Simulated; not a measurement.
# BeNa− (triplet): one geometry, many settings at distance Be1–Na2 = 2.820 Å

What do other methods and options give for BeNa− (triplet) at this geometry, and how long do they take?

Computed with an electronic-structure code, Gaussian basis. Level: the settings change from run to run.

46 further runs of the same task are left out: 22 for a known fault of the program, 18 that didn't finish, 6 set aside as unsound or not needed.

**1. The geometry**

The geometry derives from a PBE0/def2-TZVPD stationary point (not a proven minimum). One bond is set to the value named and the two fragments are kept rigid.

2 atoms, charge -1, spin multiplicity 3.

Atoms are counted from 1 here; the program's logs count them from 0.

No contacts short enough for the rule that draws bonds.

**2. HF/aug-cc-pVDZ**

Input file in.yaml:

```yaml
crystal:
  periodic: [false, false, false]
  atoms:
    - {symbol: Be, position_ang: [0.000000, 0.000000, 0.000000]}
    - {symbol: Na, position_ang: [0.000000, 0.000000, 2.819600]}
basis:
  gaussian: {orbitals: aug-cc-pVDZ}
total_charge: -1
magnetization: {spin_polarized: true, initial_magnetization: 2}
hamiltonian: {xc: hf}
output: {forces: true, orbitals: {seedname: orbitals}}
```

Launch:

```console
$ dft run in.yaml --threads 1 --pin off --events-out ev --progress --plain --max-ram 2393MiB
```

The log of the run:

```text
Functional definition: HF
  name "HF"
  cite "Fock, Z. Phys. 61, 126 (1930) doi:10.1007/BF01340294"
  parent pbe
  exchange = exact_x
  correlation = 0
463 factors; integrals over basis functions are off by at most 4.8e-4 eV
mean field evaluation 1: about -4798.4685 eV, gradient 6.4e0 eV
mean field evaluation 2: about -4798.4728 eV, gradient 6.4e0 eV
mean field evaluation 4: about -4800.3244 eV, gradient 2.3e0 eV
mean field evaluation 8: about -4800.6283 eV, gradient 3.3e-1 eV
mean field evaluation 16: about -4800.6657 eV, gradient 5.3e-3 eV
mean field evaluation 32: about -4800.7586 eV, gradient 8.5e-3 eV
mean field evaluation 64: about -4799.5250 eV, gradient 5.7e0 eV
mean field evaluation 96: about -4800.7511 eV, gradient 8.9e-2 eV
mean field evaluation 128: about -4800.6679 eV, gradient 8.7e-2 eV
mean field evaluation 160: about -4800.7054 eV, gradient 2.8e-1 eV
mean field evaluation 192: about -4800.2458 eV, gradient 2.1e0 eV
mean field evaluation 224: about -4800.3793 eV, gradient 9.6e-1 eV
mean field evaluation 256: about -4800.4129 eV, gradient 3.9e-1 eV
mean field evaluation 288: about -4800.4575 eV, gradient 4.5e-1 eV
mean field evaluation 320: about -4799.2890 eV, gradient 9.3e-1 eV
mean field evaluation 352: about -4800.7529 eV, gradient 3.2e-5 eV
mean field -4800.75864803 eV, -176.4246262441 hartree, gradient 2.7e-6 eV, S^2 2.102942; 7 other end points of the search recorded, 0 dependent functions left out
the calculation of the forces begins
reference -4800.75864803 eV, -176.4246262441 hartree; 9, 7 occupied and 41, 43 virtual orbitals, 463 factors
Total energy: -4800.75864803 eV, -176.4246262441 hartree
Atom 0 at     0.000000     0.000000     0.000000 Å, force     0.000000    -0.000000    -0.292211 eV/Å
Atom 1 at     0.000000     0.000000     2.819600 Å, force    -0.000000     0.000000     0.292211 eV/Å
Dipole moment:     0.549508    -0.000000    -0.943582 e Å
```

Run time: 1.8 s. Hardware: 1 thread of Arm Neoverse V1, shared host.

From the report: ⟨S²⟩ of the determinant 2.103 (pure triplet: 2.00).

**3. MRCISD+Q(relaxed)(4,7)/def2-mTZVP**

Input file in.yaml:

```yaml
crystal:
  periodic: [false, false, false]
  atoms:
    - {symbol: Be, position_ang: [0.000000, 0.000000, 0.000000]}
    - {symbol: Na, position_ang: [0.000000, 0.000000, 2.819600]}
basis:
  gaussian: {orbitals: def2-mTZVP}
total_charge: -1
magnetization: {spin_polarized: false, initial_magnetization: 2}
correlation: {method: fic_mrcisd_q_relaxed, electrons: outside_noble_gas, active_space: {window: {electrons: 4, orbitals: 7}, states: [{multiplicity: 3, weights: [0.5, 0.5]}], root: 0}}
```

The command is unchanged.

The log of the run:

```text
Functional definition: HF
  name "HF"
  cite "Fock, Z. Phys. 61, 126 (1930) doi:10.1007/BF01340294"
  parent pbe
  exchange = exact_x
  correlation = 0
475 factors; integrals over basis functions are off by at most 2.0e-7 eV
mean field evaluation 1: about -4798.5434 eV, gradient 4.8e0 eV
mean field evaluation 2: about -4798.6575 eV, gradient 4.7e0 eV
mean field evaluation 4: about -4800.0853 eV, gradient 1.9e0 eV
mean field evaluation 8: about -4800.3458 eV, gradient 2.4e-1 eV
mean field evaluation 16: about -4800.3490 eV, gradient 1.6e-6 eV
mean field evaluation 32: about -4800.2279 eV, gradient 2.8e-6 eV
mean field evaluation 64: about -4800.3560 eV, gradient 3.3e-1 eV
mean field evaluation 96: about -4800.2279 eV, gradient 2.1e-4 eV
mean field evaluation 128: about -4800.0588 eV, gradient 2.0e0 eV
mean field -4800.34903067 eV, -176.4095730838 hartree, gradient 3.6e-6 eV, S^2 2.000000; 9 other end points of the search recorded, 0 dependent functions left out
reference -4800.34903067 eV, -176.4095730838 hartree; 9, 7 occupied and 16, 18 virtual orbitals, 475 factors
state -4801.20508395 eV, -176.4410324613 hartree
state -4801.12800744 eV, -176.4381999519 hartree
contracted CI cycle   1: correlation -0.00000000 eV, -0.0000000000 hartree, residual 1.97e0 eV
contracted CI cycle   2: correlation -0.21724311 eV, -0.0079835369 hartree, residual 6.84e-1 eV
contracted CI cycle   3: correlation -0.23929257 eV, -0.0087938398 hartree, residual 2.79e-1 eV
contracted CI cycle   4: correlation -0.24373870 eV, -0.0089572320 hartree, residual 1.47e-1 eV
contracted CI cycle   5: correlation -0.24476277 eV, -0.0089948658 hartree, residual 6.85e-2 eV
contracted CI cycle   6: correlation -0.24501242 eV, -0.0090040403 hartree, residual 3.45e-2 eV
contracted CI cycle   7: correlation -0.24507952 eV, -0.0090065064 hartree, residual 1.87e-2 eV
contracted CI cycle   8: correlation -0.24510104 eV, -0.0090072971 hartree, residual 1.36e-2 eV
contracted CI cycle   9: correlation -0.24511156 eV, -0.0090076839 hartree, residual 7.79e-3 eV
contracted CI cycle  10: correlation -0.24511470 eV, -0.0090077990 hartree, residual 4.16e-3 eV
contracted CI cycle  11: correlation -0.24511558 eV, -0.0090078314 hartree, residual 2.03e-3 eV
contracted CI cycle  12: correlation -0.24511577 eV, -0.0090078385 hartree, residual 8.95e-4 eV
state -4801.20508395 eV, -176.4410324613 hartree; corrected -4801.45573297 eV, -176.4502436429 hartree
contracted CI cycle   1: correlation -0.00000000 eV, -0.0000000000 hartree, residual 2.17e0 eV
contracted CI cycle   2: correlation -0.27712393 eV, -0.0101841167 hartree, residual 8.05e-1 eV
contracted CI cycle   3: correlation -0.30900753 eV, -0.0113558174 hartree, residual 3.78e-1 eV
contracted CI cycle   4: correlation -0.31672272 eV, -0.0116393454 hartree, residual 1.85e-1 eV
contracted CI cycle   5: correlation -0.31886367 eV, -0.0117180237 hartree, residual 1.03e-1 eV
contracted CI cycle   6: correlation -0.31949720 eV, -0.0117413055 hartree, residual 5.89e-2 eV
contracted CI cycle   7: correlation -0.31969032 eV, -0.0117484025 hartree, residual 3.58e-2 eV
contracted CI cycle   8: correlation -0.31975292 eV, -0.0117507031 hartree, residual 1.69e-2 eV
contracted CI cycle   9: correlation -0.31976574 eV, -0.0117511743 hartree, residual 7.15e-3 eV
contracted CI cycle  10: correlation -0.31976770 eV, -0.0117512463 hartree, residual 3.11e-3 eV
contracted CI cycle  11: correlation -0.31976806 eV, -0.0117512596 hartree, residual 1.52e-3 eV
contracted CI cycle  12: correlation -0.31976815 eV, -0.0117512628 hartree, residual 6.69e-4 eV
state -4801.12800744 eV, -176.4381999519 hartree; corrected -4801.46067295 eV, -176.4504251841 hartree
Total energy: -4801.45573297 eV, -176.4502436429 hartree
```

Wall time 4.4 s (1 thread of Arm Neoverse V1, shared host).

From the report: 216 determinants; active occupations (of the averaged states) 1.86, 0.99, 0.53, 0.52, 0.06, 0.02, 0.02.

**4. MRCISD+Q(relaxed)(4,5)/def2-mTZVP**

Input file in.yaml:

```yaml
crystal:
  periodic: [false, false, false]
  atoms:
    - {symbol: Be, position_ang: [0.000000, 0.000000, 0.000000]}
    - {symbol: Na, position_ang: [0.000000, 0.000000, 2.819600]}
basis:
  gaussian: {orbitals: def2-mTZVP}
total_charge: -1
magnetization: {spin_polarized: false, initial_magnetization: 2}
correlation: {method: fic_mrcisd_q_relaxed, electrons: outside_noble_gas, active_space: {window: {electrons: 4, orbitals: 5}}}
accuracy: high
```

Launched as before.

The log of the run:

```text
Functional definition: HF
  name "HF"
  cite "Fock, Z. Phys. 61, 126 (1930) doi:10.1007/BF01340294"
  parent pbe
  exchange = exact_x
  correlation = 0
496 factors; integrals over basis functions are off by at most 3.2e-9 eV
mean field evaluation 1: about -4798.5434 eV, gradient 4.8e0 eV
mean field evaluation 2: about -4798.6575 eV, gradient 4.7e0 eV
mean field evaluation 4: about -4800.0853 eV, gradient 1.9e0 eV
mean field evaluation 8: about -4800.3458 eV, gradient 2.4e-1 eV
mean field evaluation 16: about -4800.3490 eV, gradient 1.9e-8 eV
mean field evaluation 32: about -4800.2279 eV, gradient 3.0e-5 eV
mean field evaluation 64: about -4800.2396 eV, gradient 1.5e-1 eV
mean field evaluation 96: about -4800.2279 eV, gradient 2.5e-7 eV
mean field evaluation 128: about -4800.2206 eV, gradient 6.0e-1 eV
mean field evaluation 160: about -4800.3490 eV, gradient 7.2e-4 eV
mean field -4800.34903068 eV, -176.4095730840 hartree, gradient 5.5e-8 eV, S^2 2.000000; 9 other end points of the search recorded, 0 dependent functions left out
reference -4800.34903068 eV, -176.4095730840 hartree; 9, 7 occupied and 16, 18 virtual orbitals, 496 factors
state -4801.00003624 eV, -176.4334970972 hartree
contracted CI cycle   1: correlation 0.00000000 eV, 0.0000000000 hartree, residual 2.75e0 eV
contracted CI cycle   2: correlation -0.39267303 eV, -0.0144304676 hartree, residual 9.15e-1 eV
contracted CI cycle   3: correlation -0.42958074 eV, -0.0157868009 hartree, residual 3.77e-1 eV
contracted CI cycle   4: correlation -0.43519029 eV, -0.0159929483 hartree, residual 1.79e-1 eV
contracted CI cycle   5: correlation -0.43651899 eV, -0.0160417770 hartree, residual 8.04e-2 eV
contracted CI cycle   6: correlation -0.43678284 eV, -0.0160514733 hartree, residual 2.57e-2 eV
contracted CI cycle   7: correlation -0.43681913 eV, -0.0160528071 hartree, residual 1.41e-2 eV
contracted CI cycle   8: correlation -0.43682527 eV, -0.0160530326 hartree, residual 4.85e-3 eV
contracted CI cycle   9: correlation -0.43682645 eV, -0.0160530760 hartree, residual 1.98e-3 eV
contracted CI cycle  10: correlation -0.43682666 eV, -0.0160530836 hartree, residual 1.25e-3 eV
contracted CI cycle  11: correlation -0.43682671 eV, -0.0160530853 hartree, residual 5.04e-4 eV
contracted CI cycle  12: correlation -0.43682671 eV, -0.0160530856 hartree, residual 1.81e-4 eV
contracted CI cycle  13: correlation -0.43682671 eV, -0.0160530856 hartree, residual 1.17e-4 eV
contracted CI cycle  14: correlation -0.43682671 eV, -0.0160530856 hartree, residual 3.93e-5 eV
contracted CI cycle  15: correlation -0.43682671 eV, -0.0160530856 hartree, residual 1.10e-5 eV
contracted CI cycle  16: correlation -0.43682671 eV, -0.0160530856 hartree, residual 3.66e-6 eV
state -4801.00003624 eV, -176.4334970972 hartree; corrected -4801.45308361 eV, -176.4501462808 hartree
Total energy: -4801.45308361 eV, -176.4501462808 hartree
```

Wall time 1.2 s (1 thread of Arm Neoverse V1, shared host).

From the report: 28 determinants; active occupations 1.88, 1.00, 1.00, 0.06, 0.06.

**5. NEVPT2(2,6)/def2-SVP**

Input file in.yaml:

```yaml
crystal:
  periodic: [false, false, false]
  atoms:
    - {symbol: Be, position_ang: [0.000000, 0.000000, 0.000000]}
    - {symbol: Na, position_ang: [0.000000, 0.000000, 2.819600]}
basis:
  gaussian: {orbitals: def2-SVP}
total_charge: -1
magnetization: {spin_polarized: false, initial_magnetization: 2}
correlation: {method: sc_nevpt2, electrons: valence, active_space: {window: {electrons: 2, orbitals: 6}, states: [{multiplicity: 3, weights: [1, 1]}]}}
output: {forces: true}
```

The command is unchanged.

The log of the run:

```text
Functional definition: HF
  name "HF"
  cite "Fock, Z. Phys. 61, 126 (1930) doi:10.1007/BF01340294"
  parent pbe
  exchange = exact_x
  correlation = 0
408 factors; integrals over basis functions are off by at most 2.1e-7 eV
mean field evaluation 1: about -4797.2040 eV, gradient 4.4e0 eV
mean field evaluation 2: about -4797.2254 eV, gradient 4.4e0 eV
mean field evaluation 4: about -4797.9906 eV, gradient 1.1e0 eV
mean field evaluation 8: about -4798.1545 eV, gradient 1.6e-1 eV
mean field evaluation 16: about -4798.1662 eV, gradient 1.5e-1 eV
mean field evaluation 32: about -4798.2305 eV, gradient 6.3e-5 eV
mean field evaluation 64: about -4798.1555 eV, gradient 2.7e-3 eV
mean field evaluation 96: about -4798.1555 eV, gradient 4.7e-3 eV
mean field evaluation 128: about -4798.1555 eV, gradient 5.9e-6 eV
mean field -4798.23053653 eV, -176.3317198599 hartree, gradient 1.8e-6 eV, S^2 2.000000; 10 other end points of the search recorded, 0 dependent functions left out
reference -4798.23053653 eV, -176.3317198599 hartree; 9, 7 occupied and 15, 17 virtual orbitals, 408 factors
state -4798.23283150 eV, -176.3318041986 hartree
state -4798.23283150 eV, -176.3318041986 hartree
state -4798.23283150 eV, -176.3318041986 hartree; corrected -4798.93940495 eV, -176.3577702940 hartree
state -4798.23283150 eV, -176.3318041986 hartree; corrected -4798.93940495 eV, -176.3577702940 hartree
the calculation of the forces begins
Total energy: -4798.93940495 eV, -176.3577702940 hartree
Atom 0 at     0.000000     0.000000     0.000000 Å, force     0.000000     0.000000    -0.087967 eV/Å
Atom 1 at     0.000000     0.000000     2.819600 Å, force    -0.000000    -0.000000     0.087967 eV/Å
Dipole moment:    -0.000000    -0.000000     0.488941 e Å
```

It took 1.5 s on 1 thread of Arm Neoverse V1, shared host.

From the report: 8 determinants; active occupations (of the averaged states) 0.98, 0.49, 0.49, 0.02, 0.01, 0.01.

**6. CISD/x2c-TZVPPall**

Input file in.yaml:

```yaml
crystal:
  periodic: [false, false, false]
  atoms:
    - {symbol: Be, position_ang: [0.000000, 0.000000, 0.000000]}
    - {symbol: Na, position_ang: [0.000000, 0.000000, 2.819600]}
basis:
  gaussian: {orbitals: x2c-TZVPPall}
total_charge: -1
magnetization: {spin_polarized: false, initial_magnetization: 2}
correlation: {active_space: {ras: {orbitals: [1, 2, 42], electrons: 4, max_holes: 2, max_particles: 2}, fixed_orbitals: true}}
accuracy: high
scf: {lower_state_search: full}
```

Launched as before.

The log of the run:

```text
Functional definition: HF
  name "HF"
  cite "Fock, Z. Phys. 61, 126 (1930) doi:10.1007/BF01340294"
  parent pbe
  exchange = exact_x
  correlation = 0
810 factors; integrals over basis functions are off by at most 3.2e-9 eV
mean field evaluation 1: about -4805.0303 eV, gradient 6.1e0 eV
mean field evaluation 2: about -4805.0342 eV, gradient 6.0e0 eV
mean field evaluation 4: about -4805.9924 eV, gradient 1.0e0 eV
mean field evaluation 8: about -4806.0755 eV, gradient 3.6e-1 eV
mean field evaluation 16: about -4806.1120 eV, gradient 2.3e-4 eV
mean field evaluation 32: about -4806.1120 eV, gradient 6.6e-6 eV
mean field evaluation 64: about -4805.7785 eV, gradient 3.7e0 eV
mean field evaluation 96: about -4806.2307 eV, gradient 3.7e-1 eV
mean field evaluation 128: about -4806.2274 eV, gradient 1.8e-1 eV
mean field evaluation 160: about -4806.1120 eV, gradient 1.5e-2 eV
mean field evaluation 192: about -4806.1120 eV, gradient 1.2e-7 eV
mean field -4806.23573689 eV, -176.6259055469 hartree, gradient 8.9e-9 eV, S^2 2.000000; 12 other end points of the search recorded, 0 dependent functions left out
reference -4806.23573689 eV, -176.6259055469 hartree; 9, 7 occupied and 42, 44 virtual orbitals, 810 factors
state -4807.69245624 eV, -176.6794389959 hartree
Total energy: -4807.69245624 eV, -176.6794389959 hartree
Relativity: scalar
```

It took 2.5 s on 1 thread of Arm Neoverse V1, shared host.

From the report: 6,687 determinants.

**7. NEVPT2(2,8)/cc-pVDZ**

Input file in.yaml:

```yaml
crystal:
  periodic: [false, false, false]
  atoms:
    - {symbol: Be, position_ang: [0.000000, 0.000000, 0.000000]}
    - {symbol: Na, position_ang: [0.000000, 0.000000, 2.819600]}
basis:
  gaussian: {orbitals: cc-pVDZ}
total_charge: -1
magnetization: {spin_polarized: false, initial_magnetization: 2}
correlation: {method: sc_nevpt2, electrons: outside_noble_gas, active_space: {window: {electrons: 2, orbitals: 8}, states: [{multiplicity: 3, weights: [0.5, 1, 0.5, 0.5]}], root: 1}}
output: {forces: true}
```

Same command.

The log of the run:

```text
Functional definition: HF
  name "HF"
  cite "Fock, Z. Phys. 61, 126 (1930) doi:10.1007/BF01340294"
  parent pbe
  exchange = exact_x
  correlation = 0
567 factors; integrals over basis functions are off by at most 1.9e-7 eV
mean field evaluation 1: about -4799.2837 eV, gradient 5.2e0 eV
mean field evaluation 2: about -4799.3077 eV, gradient 5.2e0 eV
mean field evaluation 4: about -4800.3273 eV, gradient 7.7e-1 eV
mean field evaluation 8: about -4800.3877 eV, gradient 3.0e-1 eV
mean field evaluation 16: about -4800.4232 eV, gradient 8.3e-7 eV
mean field evaluation 32: about -4800.4525 eV, gradient 4.9e-2 eV
mean field evaluation 64: about -4800.4232 eV, gradient 5.5e-3 eV
mean field evaluation 96: about -4800.4285 eV, gradient 2.4e-1 eV
mean field evaluation 128: about -4800.4519 eV, gradient 4.6e-2 eV
mean field evaluation 160: about -4800.3978 eV, gradient 7.5e-1 eV
mean field evaluation 192: about -4800.4515 eV, gradient 3.4e-2 eV
mean field evaluation 224: about -4800.4232 eV, gradient 2.6e-4 eV
mean field evaluation 256: about -4800.4232 eV, gradient 5.1e-7 eV
mean field -4800.45264518 eV, -176.4133808469 hartree, gradient 4.1e-9 eV, S^2 2.000000; 16 other end points of the search recorded, 0 dependent functions left out
reference -4800.45264518 eV, -176.4133808469 hartree; 9, 7 occupied and 23, 25 virtual orbitals, 567 factors
state -4800.53251406 eV, -176.4163159739 hartree
state -4800.52736045 eV, -176.4161265821 hartree
state -4800.40667995 eV, -176.4116916557 hartree
state -4799.44684948 eV, -176.3764185366 hartree
state -4800.53251406 eV, -176.4163159739 hartree; corrected -4801.54206555 eV, -176.4534163068 hartree
state -4800.52736045 eV, -176.4161265821 hartree; corrected -4801.53845736 eV, -176.4532837082 hartree
state -4800.40667995 eV, -176.4116916557 hartree; corrected -4801.44801455 eV, -176.4499599962 hartree
state -4799.44684948 eV, -176.3764185366 hartree; corrected -4800.48668541 eV, -176.4146318022 hartree
an earlier search ended where averaged states of different weights were degenerate, so these states were given the mean of their weights and the orbitals were optimised with it; in the result, neighbours among these states lie up to 5.2e-3 eV apart
the calculation of the forces begins
Total energy: -4801.53845736 eV, -176.4532837082 hartree
Atom 0 at     0.000000     0.000000     0.000000 Å, force    -0.000000     0.000000    -0.072666 eV/Å
Atom 1 at     0.000000     0.000000     2.819600 Å, force     0.000000    -0.000000     0.072666 eV/Å
Dipole moment:    -0.000000    -0.000000     0.138020 e Å
```

Run time: 4 s. Hardware: 1 thread of Arm Neoverse V1, shared host.

From the report: 32 determinants; active occupations (of the averaged states) 0.88, 0.37, 0.31, 0.29, 0.13, 0.01, 0.01, 0.00.

[end of part 1 of 2]
